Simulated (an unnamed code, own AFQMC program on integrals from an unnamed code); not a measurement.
# SiNH₅ (singlet): AFQMC on the coupled-cluster ladder at distance N1–H4 along a hydrogen transfer = 1.176 Å, cc-pVDZ

How near does AFQMC come to the top of the ladder for SiNH₅ (singlet)?

Method: cc-pVDZ, frozen cores; program: unnamed code, Gaussian basis, and an in-house AFQMC program on its integrals; all values are calculated.

Plan: PBE (unrestricted); CCSD(T) on RHF; CCSDT(Q) on RHF; r2SCAN (unrestricted); CCSD(T) on RHF; PBE0 (unrestricted); B3LYP (unrestricted); CCSD(T) on RHF; PBE (unrestricted); wB97M-V (unrestricted); B2PLYP (unrestricted); r2SCAN (unrestricted); PBE0 (unrestricted); B3LYP (unrestricted); wB97M-V (unrestricted); B2PLYP (unrestricted); Phaseless AFQMC, CISD trial on RHF; UHF; CCSD(T) on UHF; CCSDT(Q) on UHF; Phaseless AFQMC, CISD trial on UHF.

1 further run of the same task is left out (it didn't finish).

### 1 What is computed

The geometry derives from fragments relaxed apart (PBE0/def2-TZVP) and kept rigid, so it is no stationary point. A hydrogen atom is moved between rigid fragments.

7 atoms, charge 0, spin multiplicity 1.

Atoms are counted from 1 here; the program's logs count them from 0.

Bond lengths: N1–H2 1.012 Å, N1–H3 1.012 Å, N1–H4 1.176 Å, H4–Si5 1.657 Å, Si5–H6 1.526 Å, Si5–H7 1.526 Å. Angles: H2–N1–H3 107.1°, H2–N1–H4 107.1°, H3–N1–H4 107.1°, N1–H4–Si5 180.0°, H4–Si5–H6 113.7°, H4–Si5–H7 113.7°, H6–Si5–H7 91.2°.

### 2 PBE (unrestricted)

Contents of in.yaml:

```yaml
crystal:
  periodic: [false, false, false]
  atoms:
    - {symbol: N, position_ang: [-1.847949, 0.025300, -0.018825]}
    - {symbol: H, position_ang: [-2.145229, 0.993134, -0.018825]}
    - {symbol: H, position_ang: [-2.145228, -0.376999, 0.861435]}
    - {symbol: H, position_ang: [-0.671949, 0.025300, -0.018825]}
    - {symbol: Si, position_ang: [0.985051, 0.025300, -0.018825]}
    - {symbol: H, position_ang: [1.597231, -0.848984, 1.071187]}
    - {symbol: H, position_ang: [1.597231, -0.848984, -1.108837]}
basis:
  gaussian: {orbitals: cc-pVDZ}
magnetization: {spin_polarized: true, initial_magnetization: 0}
hamiltonian: {xc: {name: PBE}}
output: {orbitals: {seedname: orbitals}}
```

The run is started by

```
$ dft run in.yaml --threads 1 --pin off --events-out ev --progress --plain --max-ram 5632MiB --backend cpu
```

Log, cut to the lines that bear on the results:

```text
Functional definition: PBE
  name "PBE"
  cite "Perdew, Burke & Ernzerhof, Phys. Rev. Lett. 77, 3865 (1996) doi:10.1103/PhysRevLett.77.3865"
  parent pbe
[...]
726 factors; their error is unknown
[...]
mean field -9439.67397787 eV, -346.9016202458 hartree, gradient 3.1e-6 eV, S^2 0.000000; 3 other end points of the search recorded, 0 dependent functions left out
reference -9439.67401186 eV, -346.9016214952 hartree; 13, 13 occupied and 44, 44 virtual orbitals, 726 factors
Total energy: -9439.67401186 eV, -346.9016214952 hartree
```

Wall time 2.2 s (1 thread of AMD EPYC 7R13 (Zen 3), shared host); peak memory 1.6 GiB.

From the report: ⟨S²⟩ of the determinant 0.000 (pure singlet: 0.00).

### 3 CCSD(T) on RHF

Changes to in.yaml since step 2:

```diff
@@ -12,4 +12,3 @@
   gaussian: {orbitals: cc-pVDZ}
-magnetization: {spin_polarized: true, initial_magnetization: 0}
-hamiltonian: {xc: {name: PBE}}
-output: {orbitals: {seedname: orbitals}}
+magnetization: {spin_polarized: false}
+correlation: {method: ccsd_t, electrons: outside_noble_gas, hamiltonian_folder: ham}
```

The run is started by

```
$ dft run in.yaml --threads 1 --pin off --events-out ev --progress --plain --max-ram 16896MiB --backend cuda --devices 0, --max-vram 18GiB
```

Log, cut to the lines that bear on the results:

```text
Functional definition: HF
  name "HF"
  cite "Fock, Z. Phys. 61, 126 (1930) doi:10.1007/BF01340294"
  parent pbe
[...]
534 factors; integrals over basis functions are off by at most 1.3e-3 eV
[...]
mean field -9419.30797929 eV, -346.1531836028 hartree, gradient 3.3e-6 eV, S^2 0.000000; 0 other end points of the search recorded, 0 dependent functions left out; unrestricted orbitals would lower it
[...]
reference -9419.30797929 eV, -346.1531836028 hartree; 7, 7 occupied and 44, 44 virtual orbitals, 534 factors
second order -8.02203495 eV of doubles, -0.00000000 eV of singles
cycle   1  -8.72616874 eV  change   -7.0e-1 eV  update   8.1e-2
[...]
cycle  13  -9.13316264 eV  change   -5.5e-6 eV  update   1.1e-5
perturbative correction -0.26166893 eV, -0.0096161557 hartree
Total energy: -9428.70281086 eV, -346.4984372949 hartree
```

Wall time 3.3 s (1 × NVIDIA H100 80GB HBM3 with 1 thread of AMD EPYC 7R13 (Zen 3), shared host); peak host memory 1.6 GiB.

From the report: correlation -9.3948 eV; T1 0.015; largest double amplitude 0.11.

This run also writes the integrals to the folder ham.

### 4 CCSDT(Q) on RHF

Changes to in.yaml since step 3:

```diff
@@ -13,2 +13,2 @@
 magnetization: {spin_polarized: false}
-correlation: {method: ccsd_t, electrons: outside_noble_gas, hamiltonian_folder: ham}
+correlation: {method: ccsdt_q, electrons: outside_noble_gas}
```

The command is unchanged.

Log, cut to the lines that bear on the results:

```text
Functional definition: HF
  name "HF"
  cite "Fock, Z. Phys. 61, 126 (1930) doi:10.1007/BF01340294"
  parent pbe
[...]
1099 factors; integrals over basis functions are off by at most 1.9e-7 eV
[...]
mean field -9419.30802280 eV, -346.1531852017 hartree, gradient 3.3e-6 eV, S^2 0.000000; 0 other end points of the search recorded, 0 dependent functions left out; unrestricted orbitals would lower it
[...]
reference -9419.30802280 eV, -346.1531852017 hartree; 7, 7 occupied and 44, 44 virtual orbitals, 1099 factors
second order -8.02208458 eV of doubles, -0.00000000 eV of singles
cycle   1  -8.72616077 eV  change   -7.0e-1 eV  update   9.1e-2
[...]
cycle  21  -9.42904014 eV  change   -7.8e-7 eV  update   9.5e-7
perturbative correction -0.02267976 eV, -0.0008334657 hartree
Total energy: -9428.75974270 eV, -346.5005295013 hartree
```

It took 4.7 s on 1 × NVIDIA H100 80GB HBM3 with 1 thread of AMD EPYC 7R13 (Zen 3), shared host; peak host memory 1.6 GiB.

From the report: correlation -9.4517 eV; T1 0.017; largest double amplitude 0.15.

### 5 r2SCAN (unrestricted)

Changes to in.yaml since step 4:

```diff
@@ -12,3 +12,3 @@
   gaussian: {orbitals: cc-pVDZ}
-magnetization: {spin_polarized: false}
-correlation: {method: ccsdt_q, electrons: outside_noble_gas}
+magnetization: {spin_polarized: true, initial_magnetization: 0}
+hamiltonian: {xc: {name: r2SCAN}}
```

The run is started by

```
$ dft run in.yaml --threads 1 --pin off --events-out ev --progress --plain --max-ram 5632MiB --backend cpu
```

Log, cut to the lines that bear on the results:

```text
Functional definition: r2SCAN
  name "r2SCAN"
  cite "Furness, Kaplan, Ning, Perdew & Sun, J. Phys. Chem. Lett. 11, 8208 (2020) doi:10.1021/acs.jpclett.0c02405"
  cite "Furness, Kaplan, Ning, Perdew & Sun, J. Phys. Chem. Lett. 11, 9248 (2020) doi:10.1021/acs.jpclett.0c03077"
  parent r2scan
[...]
726 factors; their error is unknown
[...]
mean field -9444.02906841 eV, -347.0616668714 hartree, gradient 1.5e-5 eV, S^2 0.187241; 4 other end points of the search recorded, 0 dependent functions left out
reference -9444.02907872 eV, -347.0616672500 hartree; 13, 13 occupied and 44, 44 virtual orbitals, 726 factors
Total energy: -9444.02907872 eV, -347.0616672500 hartree
```

Run time: 6.5 s. Hardware: 1 thread of AMD EPYC 7R13 (Zen 3), shared host; peak memory 1.6 GiB.

From the report: ⟨S²⟩ of the determinant 0.187 (pure singlet: 0.00).

### 6 CCSD(T) on RHF

Changes to in.yaml since step 5:

```diff
@@ -11,4 +11,4 @@
 basis:
-  gaussian: {orbitals: cc-pVDZ}
-magnetization: {spin_polarized: true, initial_magnetization: 0}
-hamiltonian: {xc: {name: r2SCAN}}
+  gaussian: {orbitals: def2-TZVPP}
+magnetization: {spin_polarized: false}
+correlation: {method: ccsd_t, electrons: outside_noble_gas}
```

The run is started by

```
$ dft run in.yaml --threads 1 --pin off --events-out ev --progress --plain --max-ram 16896MiB --backend cuda --devices 0, --max-vram 18GiB
```

Log, cut to the lines that bear on the results:

```text
Functional definition: HF
  name "HF"
  cite "Fock, Z. Phys. 61, 126 (1930) doi:10.1007/BF01340294"
  parent pbe
[...]
817 factors; integrals over basis functions are off by at most 1.4e-3 eV
[...]
mean field -9420.17145557 eV, -346.1849157706 hartree, gradient 4.2e-6 eV, S^2 0.000000; 0 other end points of the search recorded, 0 dependent functions left out; unrestricted orbitals would lower it
[...]
reference -9420.17145557 eV, -346.1849157706 hartree; 7, 7 occupied and 130, 130 virtual orbitals, 817 factors
second order -9.97275159 eV of doubles, -0.00000000 eV of singles
cycle   1  -10.50180853 eV  change   -5.3e-1 eV  update   8.3e-2
[...]
cycle  14  -10.92475412 eV  change   -6.3e-8 eV  update   6.1e-6
perturbative correction -0.43032697 eV, -0.0158142243 hartree
Total energy: -9431.52653665 eV, -346.6022073036 hartree
```

Run time: 3.1 s. Hardware: 1 × NVIDIA H100 80GB HBM3 with 1 thread of AMD EPYC 7R13 (Zen 3), shared host; peak host memory 1.6 GiB.

From the report: correlation -11.3551 eV; T1 0.016; largest double amplitude 0.10.

### 7 PBE0 (unrestricted)

Changes to in.yaml since step 6:

```diff
@@ -11,4 +11,5 @@
 basis:
-  gaussian: {orbitals: def2-TZVPP}
-magnetization: {spin_polarized: false}
-correlation: {method: ccsd_t, electrons: outside_noble_gas}
+  gaussian: {orbitals: cc-pVDZ}
+magnetization: {spin_polarized: true, initial_magnetization: 0}
+hamiltonian: {xc: {name: PBE0}}
+output: {orbitals: {seedname: orbitals}}
```

The run is started by

```
$ dft run in.yaml --threads 1 --pin off --events-out ev --progress --plain --max-ram 5632MiB --backend cpu
```

Log, cut to the lines that bear on the results:

```text
Functional definition: PBE0
  name "PBE0"
  cite "Adamo & Barone, J. Chem. Phys. 110, 6158 (1999) doi:10.1063/1.478522"
  cite "Perdew, Burke & Ernzerhof, Phys. Rev. Lett. 77, 3865 (1996) doi:10.1103/PhysRevLett.77.3865"
  parent pbe
[...]
534 factors; integrals over basis functions are off by at most 1.3e-3 eV
[...]
mean field -9440.49304258 eV, -346.9317203186 hartree, gradient 3.8e-6 eV, S^2 0.109448; 3 other end points of the search recorded, 0 dependent functions left out
reference -9440.49306798 eV, -346.9317212522 hartree; 13, 13 occupied and 44, 44 virtual orbitals, 534 factors
Total energy: -9440.49306798 eV, -346.9317212522 hartree
```

Wall time 3.3 s (1 thread of AMD EPYC 7R13 (Zen 3), shared host); peak memory 1.6 GiB.

From the report: ⟨S²⟩ of the determinant 0.109 (pure singlet: 0.00).

### 8 B3LYP (unrestricted)

Changes to in.yaml since step 7:

```diff
@@ -13,3 +13,2 @@
 magnetization: {spin_polarized: true, initial_magnetization: 0}
-hamiltonian: {xc: {name: PBE0}}
-output: {orbitals: {seedname: orbitals}}
+hamiltonian: {xc: {name: B3LYP}}
```

The command is unchanged.

Log, cut to the lines that bear on the results:

```text
Functional definition: B3LYP
  name "B3LYP"
  cite "Stephens, Devlin, Chabalowski & Frisch, J. Phys. Chem. 98, 11623 (1994) doi:10.1021/j100096a001"
  cite "Becke, Phys. Rev. A 38, 3098 (1988) doi:10.1103/PhysRevA.38.3098"
  cite "Lee, Yang & Parr, Phys. Rev. B 37, 785 (1988) doi:10.1103/PhysRevB.37.785"
  cite "Vosko, Wilk & Nusair, Can. J. Phys. 58, 1200 (1980) doi:10.1139/p80-159"
[...]
534 factors; integrals over basis functions are off by at most 1.3e-3 eV
[...]
mean field -9446.45467936 eV, -347.1508064296 hartree, gradient 1.2e-6 eV, S^2 0.000000; 1 other end points of the search recorded, 0 dependent functions left out
reference -9446.45491401 eV, -347.1508150526 hartree; 13, 13 occupied and 44, 44 virtual orbitals, 534 factors
Total energy: -9446.45491401 eV, -347.1508150526 hartree
```

It took 2 s on 1 thread of AMD EPYC 7R13 (Zen 3), shared host; peak memory 1.6 GiB.

From the report: ⟨S²⟩ of the determinant 0.000 (pure singlet: 0.00).

### 9 CCSD(T) on RHF

Changes to in.yaml since step 8:

```diff
@@ -11,4 +11,4 @@
 basis:
-  gaussian: {orbitals: cc-pVDZ}
-magnetization: {spin_polarized: true, initial_magnetization: 0}
-hamiltonian: {xc: {name: B3LYP}}
+  gaussian: {orbitals: "def2-QZVPP.json"}
+magnetization: {spin_polarized: false}
+correlation: {method: ccsd_t, electrons: outside_noble_gas}
```

The run is started by

```
$ dft run in.yaml --threads 1 --pin off --events-out ev --progress --plain --max-ram 16896MiB --backend cuda --devices 0, --max-vram 18GiB
```

Log, cut to the lines that bear on the results:

```text
Functional definition: HF
  name "HF"
  cite "Fock, Z. Phys. 61, 126 (1930) doi:10.1007/BF01340294"
  parent pbe
[...]
1631 factors; integrals over basis functions are off by at most 8.3e-4 eV
[...]
mean field -9420.49126480 eV, -346.1966685432 hartree, gradient 4.2e-6 eV, S^2 0.000000; 0 other end points of the search recorded, 0 dependent functions left out; unrestricted orbitals would lower it
[...]
reference -9420.49126480 eV, -346.1966685432 hartree; 7, 7 occupied and 264, 264 virtual orbitals, 1631 factors
second order -10.64452854 eV of doubles, -0.00000000 eV of singles
cycle   1  -11.01817318 eV  change   -3.7e-1 eV  update   8.4e-2
[...]
cycle  14  -11.45070932 eV  change   -5.2e-6 eV  update   7.3e-6
perturbative correction -0.48029271 eV, -0.0176504316 hartree
Total energy: -9432.42226684 eV, -346.6351247807 hartree
```

Run time: 4.9 s. Hardware: 1 × NVIDIA H100 80GB HBM3 with 1 thread of AMD EPYC 7R13 (Zen 3), shared host; peak host memory 1.6 GiB.

From the report: correlation -11.9310 eV; T1 0.017; largest double amplitude 0.10.

### 10 PBE (unrestricted)

Changes to in.yaml since step 9:

```diff
@@ -11,4 +11,5 @@
 basis:
-  gaussian: {orbitals: "def2-QZVPP.json"}
-magnetization: {spin_polarized: false}
-correlation: {method: ccsd_t, electrons: outside_noble_gas}
+  gaussian: {orbitals: def2-TZVP}
+magnetization: {spin_polarized: true, initial_magnetization: 0}
+hamiltonian: {xc: {name: PBE}}
+output: {orbitals: {seedname: orbitals}}
```

The run is started by

```
$ dft run in.yaml --threads 1 --pin off --events-out ev --progress --plain --max-ram 5632MiB --backend cpu
```

Log, cut to the lines that bear on the results:

```text
Functional definition: PBE
  name "PBE"
  cite "Perdew, Burke & Ernzerhof, Phys. Rev. Lett. 77, 3865 (1996) doi:10.1103/PhysRevLett.77.3865"
  parent pbe
[...]
627 factors; their error is unknown
[...]
mean field -9440.72497918 eV, -346.9402438318 hartree, gradient 6.9e-6 eV, S^2 0.000000; 2 other end points of the search recorded, 0 dependent functions left out
reference -9440.72501488 eV, -346.9402451435 hartree; 13, 13 occupied and 85, 85 virtual orbitals, 627 factors
Total energy: -9440.72501488 eV, -346.9402451435 hartree
```

Run time: 3 s. Hardware: 1 thread of AMD EPYC 7R13 (Zen 3), shared host; peak memory 1.6 GiB.

From the report: ⟨S²⟩ of the determinant 0.000 (pure singlet: 0.00).

### 11 wB97M-V (unrestricted)

Changes to in.yaml since step 10:

```diff
@@ -11,5 +11,5 @@
 basis:
-  gaussian: {orbitals: def2-TZVP}
+  gaussian: {orbitals: cc-pVDZ}
 magnetization: {spin_polarized: true, initial_magnetization: 0}
-hamiltonian: {xc: {name: PBE}}
+hamiltonian: {xc: {name: wB97M-V}}
 output: {orbitals: {seedname: orbitals}}
```

The command is unchanged.

Log, cut to the lines that bear on the results:

```text
Functional definition: wB97M-V
  name "wB97M-V"
  cite "Mardirossian & Head-Gordon, J. Chem. Phys. 144, 214110 (2016) doi:10.1063/1.4952647"
  cite "Becke, J. Chem. Phys. 107, 8554 (1997) doi:10.1063/1.475007"
  cite "Vydrov & Van Voorhis, J. Chem. Phys. 133, 244103 (2010) doi:10.1063/1.3521275"
  # Of w^i u^j: cxij and so on, Table III.
[...]
  gx(w, u) = 1 - cx + cx01*u + cx10*w
[...]
534 factors; integrals over basis functions are off by at most 1.3e-3 eV
193 factors; integrals over basis functions are off by at most 1.1e-5 eV
[...]
mean field -9443.95197967 eV, -347.0588339124 hartree, gradient 2.5e-5 eV, S^2 0.000000; 1 other end points of the search recorded, 0 dependent functions left out
reference -9443.95201678 eV, -347.0588352760 hartree; 13, 13 occupied and 44, 44 virtual orbitals, 534 factors
Total energy: -9443.95201678 eV, -347.0588352760 hartree
```

Wall time 6.5 s (1 thread of AMD EPYC 7R13 (Zen 3), shared host); peak memory 1.6 GiB.

From the report: ⟨S²⟩ of the determinant 0.000 (pure singlet: 0.00).

### 12 B2PLYP (unrestricted)

Changes to in.yaml since step 11:

```diff
@@ -13,3 +13,3 @@
 magnetization: {spin_polarized: true, initial_magnetization: 0}
-hamiltonian: {xc: {name: wB97M-V}}
-output: {orbitals: {seedname: orbitals}}
+hamiltonian: {xc: {name: B2PLYP}}
+correlation: {electrons: outside_noble_gas}
```

The command is unchanged.

Log, cut to the lines that bear on the results:

```text
Functional definition: B2PLYP
  name "B2PLYP"
  cite "Grimme, J. Chem. Phys. 124, 034108 (2006) doi:10.1063/1.2148954"
  cite "Becke, Phys. Rev. A 38, 3098 (1988) doi:10.1103/PhysRevA.38.3098"
  cite "Lee, Yang & Parr, Phys. Rev. B 37, 785 (1988) doi:10.1103/PhysRevB.37.785"
[...]
534 factors; integrals over basis functions are off by at most 1.3e-3 eV
[...]
mean field -9437.78309433 eV, -346.8321315573 hartree, gradient 7.6e-7 eV, S^2 0.264957; 5 other end points of the search recorded, 0 dependent functions left out
6 core orbitals not correlated: weight in the atoms' cores, before any rotation towards them, 1.000 or more for the frozen orbitals, at most 0.000 for the correlated occupied ones
reference -9437.78324286 eV, -346.8321370158 hartree; 7, 7 occupied and 44, 44 virtual orbitals, 534 factors
second order -9.66399361 eV of doubles, -0.00000000 eV of singles
Total energy: -9440.39252113 eV, -346.9280262237 hartree
```

It took 3.2 s on 1 thread of AMD EPYC 7R13 (Zen 3), shared host; peak memory 1.6 GiB.

From the report: ⟨S²⟩ of the determinant 0.265 (pure singlet: 0.00).

### 13 r2SCAN (unrestricted)

Changes to in.yaml since step 12:

```diff
@@ -11,5 +11,4 @@
 basis:
-  gaussian: {orbitals: cc-pVDZ}
+  gaussian: {orbitals: def2-TZVP}
 magnetization: {spin_polarized: true, initial_magnetization: 0}
-hamiltonian: {xc: {name: B2PLYP}}
-correlation: {electrons: outside_noble_gas}
+hamiltonian: {xc: {name: r2SCAN}}
```

Same command.

Log, cut to the lines that bear on the results:

```text
Functional definition: r2SCAN
  name "r2SCAN"
  cite "Furness, Kaplan, Ning, Perdew & Sun, J. Phys. Chem. Lett. 11, 8208 (2020) doi:10.1021/acs.jpclett.0c02405"
  cite "Furness, Kaplan, Ning, Perdew & Sun, J. Phys. Chem. Lett. 11, 9248 (2020) doi:10.1021/acs.jpclett.0c03077"
  parent r2scan
[...]
627 factors; their error is unknown
[...]
mean field -9444.96006090 eV, -347.0958802142 hartree, gradient 1.5e-5 eV, S^2 0.202198; 4 other end points of the search recorded, 0 dependent functions left out
reference -9444.96007413 eV, -347.0958807004 hartree; 13, 13 occupied and 85, 85 virtual orbitals, 627 factors
Total energy: -9444.96007413 eV, -347.0958807004 hartree
```

It took 9.5 s on 1 thread of AMD EPYC 7R13 (Zen 3), shared host; peak memory 1.6 GiB.

From the report: ⟨S²⟩ of the determinant 0.202 (pure singlet: 0.00).

### 14 PBE0 (unrestricted)

Changes to in.yaml since step 13:

```diff
@@ -13,2 +13,3 @@
 magnetization: {spin_polarized: true, initial_magnetization: 0}
-hamiltonian: {xc: {name: r2SCAN}}
+hamiltonian: {xc: {name: PBE0}}
+output: {orbitals: {seedname: orbitals}}
```

Launched as before.

Log, cut to the lines that bear on the results:

```text
Functional definition: PBE0
  name "PBE0"
  cite "Adamo & Barone, J. Chem. Phys. 110, 6158 (1999) doi:10.1063/1.478522"
  cite "Perdew, Burke & Ernzerhof, Phys. Rev. Lett. 77, 3865 (1996) doi:10.1103/PhysRevLett.77.3865"
  parent pbe
[...]
643 factors; their error is unknown
[...]
mean field -9441.41025603 eV, -346.9654272912 hartree, gradient 1.8e-6 eV, S^2 0.102529; 3 other end points of the search recorded, 0 dependent functions left out
reference -9441.41028323 eV, -346.9654282911 hartree; 13, 13 occupied and 85, 85 virtual orbitals, 643 factors
Total energy: -9441.41028323 eV, -346.9654282911 hartree
```

It took 6 s on 1 thread of AMD EPYC 7R13 (Zen 3), shared host; peak memory 1.6 GiB.

From the report: ⟨S²⟩ of the determinant 0.103 (pure singlet: 0.00).

### 15 B3LYP (unrestricted)

Changes to in.yaml since step 14:

```diff
@@ -13,3 +13,2 @@
 magnetization: {spin_polarized: true, initial_magnetization: 0}
-hamiltonian: {xc: {name: PBE0}}
-output: {orbitals: {seedname: orbitals}}
+hamiltonian: {xc: {name: B3LYP}}
```

The command is unchanged.

Log, cut to the lines that bear on the results:

```text
Functional definition: B3LYP
  name "B3LYP"
  cite "Stephens, Devlin, Chabalowski & Frisch, J. Phys. Chem. 98, 11623 (1994) doi:10.1021/j100096a001"
  cite "Becke, Phys. Rev. A 38, 3098 (1988) doi:10.1103/PhysRevA.38.3098"
  cite "Lee, Yang & Parr, Phys. Rev. B 37, 785 (1988) doi:10.1103/PhysRevB.37.785"
  cite "Vosko, Wilk & Nusair, Can. J. Phys. 58, 1200 (1980) doi:10.1139/p80-159"
[...]
636 factors; their error is unknown
[...]
mean field -9447.54833630 eV, -347.1909975808 hartree, gradient 9.0e-6 eV, S^2 0.000000; 1 other end points of the search recorded, 0 dependent functions left out
reference -9447.54856769 eV, -347.1910060840 hartree; 13, 13 occupied and 85, 85 virtual orbitals, 636 factors
Total energy: -9447.54856769 eV, -347.1910060840 hartree
```

Run time: 3.8 s. Hardware: 1 thread of AMD EPYC 7R13 (Zen 3), shared host; peak memory 1.6 GiB.

From the report: ⟨S²⟩ of the determinant 0.000 (pure singlet: 0.00).

### 16 wB97M-V (unrestricted)

Changes to in.yaml since step 15:

```diff
@@ -13,2 +13,3 @@
 magnetization: {spin_polarized: true, initial_magnetization: 0}
-hamiltonian: {xc: {name: B3LYP}}
+hamiltonian: {xc: {name: wB97M-V}}
+output: {orbitals: {seedname: orbitals}}
```

Same command.

Log, cut to the lines that bear on the results:

```text
Functional definition: wB97M-V
  name "wB97M-V"
  cite "Mardirossian & Head-Gordon, J. Chem. Phys. 144, 214110 (2016) doi:10.1063/1.4952647"
  cite "Becke, J. Chem. Phys. 107, 8554 (1997) doi:10.1063/1.475007"
  cite "Vydrov & Van Voorhis, J. Chem. Phys. 133, 244103 (2010) doi:10.1063/1.3521275"
  # Of w^i u^j: cxij and so on, Table III.
[...]
  gx(w, u) = 1 - cx + cx01*u + cx10*w
[...]
      + integral(e_c_pw_mod_opposite_spin*gos(b97_w_opposite, b97_u_opposite)) + vv10(b, c)
627 factors; their error is unknown
187 factors; integrals over basis functions are off by at most 1.1e-5 eV
[...]
mean field -9444.96640360 eV, -347.0961133040 hartree, gradient 2.4e-5 eV, S^2 0.000000; 1 other end points of the search recorded, 0 dependent functions left out
reference -9444.96644758 eV, -347.0961149204 hartree; 13, 13 occupied and 85, 85 virtual orbitals, 627 factors
Total energy: -9444.96644758 eV, -347.0961149204 hartree
```

Wall time 15 s (1 thread of AMD EPYC 7R13 (Zen 3), shared host); peak memory 1.6 GiB.

From the report: ⟨S²⟩ of the determinant 0.000 (pure singlet: 0.00).

[end of part 1 of 2]
